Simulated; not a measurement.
**C₂H₃F₂N: inputs that go wrong**

Aim: try 3 inputs for C₂H₃F₂N as typed, read how each ends, and find what has to change.

Computed with an electronic-structure code, Gaussian basis. Level: the settings change from run to run.

### 1 The geometry

The geometry comes from an earlier relaxation with PBE0-D4 in a triple-zeta def2 set; it is a stationary point, not always the lowest conformer.

SMILES `NC=C(F)F`, 8 atoms, charge 0, spin multiplicity 1.

Atoms are counted from 1 here; the program's logs count them from 0.

Bond lengths: N1–C2 1.397 Å, N1–H6 1.009 Å, N1–H7 1.010 Å, C2–C3 1.321 Å, C2–H8 1.081 Å, C3–F4 1.319 Å, C3–F5 1.325 Å. Angles: C2–N1–H6 112.9°, C2–N1–H7 113.2°, H6–N1–H7 110.0°, N1–C2–C3 124.9°, N1–C2–H8 117.4°, C3–C2–H8 117.5°, C2–C3–F4 125.0°, C2–C3–F5 124.2°, F4–C3–F5 110.8°.

### 2 Try 1

in.yaml reads:

```yaml
crystal:
  periodic: [false, false, false]
  atoms:
    - {symbol: N, position_ang: [-0.472594, 0.294383, 0.992397]}
    - {symbol: C, position_ang: [-0.059149, -0.281826, 0.158937]}
    - {symbol: C, position_ang: [0.268347, -0.587235, -1.185424]}
    - {symbol: F, position_ang: [0.136420, -1.686952, -1.879280]}
    - {symbol: F, position_ang: [0.571934, 0.615108, -1.684110]}
    - {symbol: H, position_ang: [0.015846, 0.771448, 1.788418]}
    - {symbol: H, position_ang: [-0.233467, 1.637813, 0.375894]}
    - {symbol: H, position_ang: [-0.208763, -1.589041, 0.742283]}
basis:
  gaussian: {orbitals: cc-pVDZ}
total_charge: 1
magnetization: {spin_polarized: true, initial_magnetization: 1}
hamiltonian: {xc: {name: HF}}
accuracy: high
scf: {lower_state_search: light}
relax: {f_tol: 0.0001, max_steps: 3}
```

Launch:

```sh
$ dft run in.yaml --threads 2 --pin off --events-out ev --progress --plain --max-ram 4352MiB
```

Log:

```text
Functional definition: HF
  name "HF"
  cite "Fock, Z. Phys. 61, 126 (1930) doi:10.1007/BF01340294"
  parent pbe
  exchange = exact_x
  correlation = 0
2067 factors; integrals over basis functions are off by at most 1.9e-9 eV
mean field evaluation 1: about -8979.9078 eV, gradient 3.4e1 eV
mean field evaluation 2: about -8979.9089 eV, gradient 3.4e1 eV
mean field evaluation 4: about -8984.6879 eV, gradient 3.2e0 eV
mean field evaluation 8: about -8984.8866 eV, gradient 6.7e-1 eV
mean field evaluation 16: about -8985.2429 eV, gradient 1.3e-2 eV
mean field evaluation 32: about -8984.9932 eV, gradient 1.4e-3 eV
mean field evaluation 64: about -8975.9137 eV, gradient 1.5e1 eV
mean field evaluation 96: about -8984.8421 eV, gradient 8.9e-5 eV
mean field -8985.24289995 eV, -330.2015861569 hartree, gradient 4.2e-8 eV, S^2 1.342533; 5 other end points of the search recorded, 0 dependent functions left out
the calculation of the forces begins
reference -8985.24289995 eV, -330.2015861569 hartree; 20, 19 occupied and 65, 66 virtual orbitals, 2067 factors
relax step   1: F+E_penalty+E_count = -8985.24289995 eV  Δ(F+E_penalty+E_count) = +0.000e0 eV  max|allowed force component| = 2.077e1 eV/Å  Δτ_max = 0.0000 Å  (255 SCF iters, accepted)
these checks for a lower state are left out or cut short: starts, cluster_reference, orbital_swaps, neighbouring_geometries, increment
2069 factors; integrals over basis functions are off by at most 3.1e-9 eV
mean field -8989.97935330 eV, -330.3756476068 hartree, gradient 4.2e-8 eV, S^2 0.806240; 1 other end points of the search recorded, 0 dependent functions left out
the calculation of the forces begins
reference -8989.97935330 eV, -330.3756476068 hartree; 20, 19 occupied and 65, 66 virtual orbitals, 2069 factors
relax step   2: F+E_penalty+E_count = -8989.97935330 eV  Δ(F+E_penalty+E_count) = -4.736e0 eV  max|allowed force component| = 1.135e1 eV/Å  Δτ_max = 0.1949 Å  (81 SCF iters, accepted)
these checks for a lower state are left out or cut short: starts, cluster_reference, orbital_swaps, neighbouring_geometries, increment
2081 factors; integrals over basis functions are off by at most 3.3e-9 eV
mean field -8992.82704098 eV, -330.4802981988 hartree, gradient 4.3e-8 eV, S^2 0.811942; 0 other end points of the search recorded, 0 dependent functions left out
the calculation of the forces begins
reference -8992.82704098 eV, -330.4802981988 hartree; 20, 19 occupied and 65, 66 virtual orbitals, 2081 factors
relax step   3: F+E_penalty+E_count = -8992.82704098 eV  Δ(F+E_penalty+E_count) = -2.848e0 eV  max|allowed force component| = 4.975e0 eV/Å  Δτ_max = 0.1984 Å  (69 SCF iters, accepted)
Error: geometry relaxation did not converge after 3 steps: max|allowed force component| = 4.97e0 eV/Å (threshold 1.0e-4). Raise `relax.max_steps` over both its present limit and 3, loosen `relax.f_tol`, or start from a geometry closer to equilibrium. Where this run's directory can be resumed (`checkpoint.write`), a resume goes on for up to `relax.max_steps` more
```

Run time: 42 s. Hardware: 2 threads of Intel Xeon at 2.50GHz, shared host; peak memory 0.35 GiB.

Diagnosis: It stopped unconverged. The relaxation is allowed too few steps for its threshold. The start was also shaken off the relaxed geometry, so there is far to go. It also asks for charge 1 and multiplicity 2, another species or state than the molecule above. Its coordinates are also moved off the relaxed structure. Cure: raise relax.max_steps, and set charge and spin to those of the species named.

### 3 Try 2

in.yaml reads:

```yaml
crystal:
  periodic: [false, false, false]
  atoms:
    - {symbol: N, position_ang: [-0.469693, 0.742137, 0.960230]}
    - {symbol: C, position_ang: [-0.130121, -0.416135, 0.257177]}
    - {symbol: C, position_ang: [0.289259, -0.444488, -0.994975]}
    - {symbol: F, position_ang: [0.493334, -1.540654, -1.700312]}
    - {symbol: F, position_ang: [0.519220, 0.635833, -1.727323]}
    - {symbol: H, position_ang: [-0.124511, 0.740373, 1.908853]}
    - {symbol: H, position_ang: [-0.186084, 1.590016, 0.491035]}
    - {symbol: H, position_ang: [-0.299203, -1.364083, 0.749515]}
basis:
  gaussian: {orbitals: def2-TZVPD}
magnetization: {spin_polarized: true, initial_magnetization: 4}
hamiltonian: {xc: {name: PBE}, dispersion: d4}
scf: {lower_state_search: light}
output: {forces: true}
```

Same command.

Log:

```text
Functional definition: PBE
  name "PBE"
  cite "Perdew, Burke & Ernzerhof, Phys. Rev. Lett. 77, 3865 (1996) doi:10.1103/PhysRevLett.77.3865"
  parent pbe
  parameter kappa = 0.804
  parameter beta = 0.06672455060314922
  exchange = pbe_x(kappa = kappa, mu = beta*pi^2/3)
  correlation = pbe_c(beta = beta)
1074 factors; their error is unknown
mean field evaluation 1: about -9008.4891 eV, gradient 6.0e1 eV
mean field evaluation 2: about -8909.5460 eV, gradient 1.5e2 eV
mean field evaluation 4: about -9027.6373 eV, gradient 1.1e1 eV
mean field evaluation 8: about -9028.3508 eV, gradient 3.2e-1 eV
mean field evaluation 16: about -9028.3161 eV, gradient 4.2e-3 eV
mean field evaluation 32: about -9025.1499 eV, gradient 1.3e1 eV
mean field -9028.31609584 eV, -331.7844969096 hartree, gradient 4.0e-5 eV, S^2 6.006470; 4 other end points of the search recorded, 0 dependent functions left out
the calculation of the forces begins
reference -9028.31614748 eV, -331.7844988075 hartree; 22, 18 occupied and 196, 200 virtual orbitals, 1074 factors
Total energy: -9028.43173299 eV, -331.7887464966 hartree
Atom 0 at    -0.469693     0.742137     0.960230 Å, force    -0.293952     1.094924    -0.304969 eV/Å
Atom 1 at    -0.130121    -0.416135     0.257177 Å, force    -2.718982    -4.035102     7.294678 eV/Å
Atom 2 at     0.289259    -0.444488    -0.994975 Å, force     3.648859     0.301573    -8.445535 eV/Å
Atom 3 at     0.493334    -1.540654    -1.700312 Å, force    -0.344315    -1.085150     0.000113 eV/Å
Atom 4 at     0.519220     0.635833    -1.727323 Å, force     0.163801     1.413764    -0.697216 eV/Å
Atom 5 at    -0.124511     0.740373     1.908853 Å, force     0.550342     0.003658     3.003134 eV/Å
Atom 6 at    -0.186084     1.590016     0.491035 Å, force    -0.617311     2.436765    -1.086399 eV/Å
Atom 7 at    -0.299203    -1.364083     0.749515 Å, force    -0.388442    -0.130432     0.236194 eV/Å
Dipole moment:    -0.187190    -0.240656    -0.108715 e Å
```

Wall time 26 s (2 threads of Intel Xeon at 2.50GHz, shared host); peak memory 0.45 GiB.

Diagnosis: The run converged, but a converged run isn't a right one. The spin is set far too high for this molecule. It asks for 4 unpaired electrons; the ground state has 0. Its energy belongs to an excited spin state, not the ground state. Fix: set initial_magnetization back to that of the ground state.

### 4 Try 3

in.yaml reads:

```yaml
crystal:
  periodic: [false, false, false]
  atoms:
    - {symbol: N, position_ang: [-0.469693, 0.742137, 0.960230]}
    - {symbol: C, position_ang: [-0.130121, -0.416135, 0.257177]}
    - {symbol: C, position_ang: [0.289259, -0.444488, -0.994975]}
    - {symbol: F, position_ang: [0.493334, -1.540654, -1.700312]}
    - {symbol: F, position_ang: [0.519220, 0.635833, -1.727323]}
    - {symbol: H, position_ang: [-0.124511, 0.740373, 1.908853]}
    - {symbol: H, position_ang: [-0.186084, 1.590016, 0.491035]}
    - {symbol: H, position_ang: [-0.299203, -1.364083, 0.749515]}
basis:
  gaussian: {orbitals: def2-SVP}
hamiltonian: {xc: {name: PBE0}, dispersion: d2}
```

The command is unchanged.

Log:

```text
Error: YAML parse error: error: line 14 column 45: hamiltonian.dispersion: `d2` is not `none`, `rvv10`, `d3bj`, `d3bjatm`, `d4` or a map `{method: …, s8: …, a1: …, a2_bohr: …}` (numbers without units, a2 in bohr) or `{method: …, functional: …}`
  --> <input>:14:45
   |
12 | basis:
13 |   gaussian: {orbitals: def2-SVP}
14 | hamiltonian: {xc: {name: PBE0}, dispersion: d2}
   |                                             ^ hamiltonian.dispersion: `d2` is not `none`, `rvv10`, `d3bj`, `d3bjatm`, `d4` or a map `{method: …, s8: …, a1: …, a2_bohr: …}` (numbers without units, a2 in bohr) or `{method: …, functional: …}`
```

Run time: 0.06 s. Hardware: 2 threads of Intel Xeon at 2.50GHz, shared host.

Diagnosis: The program refused the input. d2 isn't among the dispersion terms that the program offers. Cure: name d3bj, d3bjatm, d4 or rvv10, or leave the key out.

### 5 How the tries ended

```
try           level          ended                                                        cause    time
  1      HF/cc-pVDZ  not converged    the relaxation is allowed too few steps for its threshold    42 s
  2  PBE/def2-TZVPD      converged               the spin is set far too high for this molecule    26 s
  3   PBE0/def2-SVP        refused  d2 isn't among the dispersion terms that the program offers  0.06 s
```

**Reading.** 1 not converged, 1 converged, 1 refused. A refusal costs next to no computing time. The dangerous case is the input that converges on a wrong geometry, charge, spin, basis or grid: often only a look at the input shows it.
